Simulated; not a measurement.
In HSE06 in a plane-wave PAW code, BN in the zinc blende structure (F-43m) relaxes to a = 3.596 Å. B has 4 nearest neighbours from 1.56 Å (tetrahedral); N has 4 nearest neighbours from 1.56 Å (tetrahedral).

It is gapped at this level: 5.80 eV (indirect). The valence maximum lies at Γ and the conduction minimum at X (3 equivalent valleys).

An equation-of-state fit gives a bulk modulus of 403 GPa. Bader charges are B +2.24, N -2.24 e.

Measured, for comparison: gap (eV) 6.20 [room temperature; 300 K; as given in arXiv:1206.3780] against 5.80; a (Å) 3.593 [static lattice; 0 K; as given in Tamar Goldzak, Xiao Wang, Hong-Zhou Ye et al., The Journal of Chemical Physics (2022), arXiv:2208.04865] against 3.596; B₀ (GPa) 410 [static lattice; 0 K; as given in Daniel Mejia-Rodriguez, S. B. Trickey, Physical review. B. (2018), arXiv:1807.09216] against 403. The calculation is for a static lattice.

The cell was relaxed with HSE06 under the symmetry of its start. The hybrid was solved on a coarse mesh, the path and, where they were found, the r²SCAN edge points; its band edges are the extreme levels among these.

Potentials: the earlier of the program's two PAW sets. The files were generated under PBE; for other functionals the program regenerates the frozen cores, and for LDA and PBEsol the local potential too.
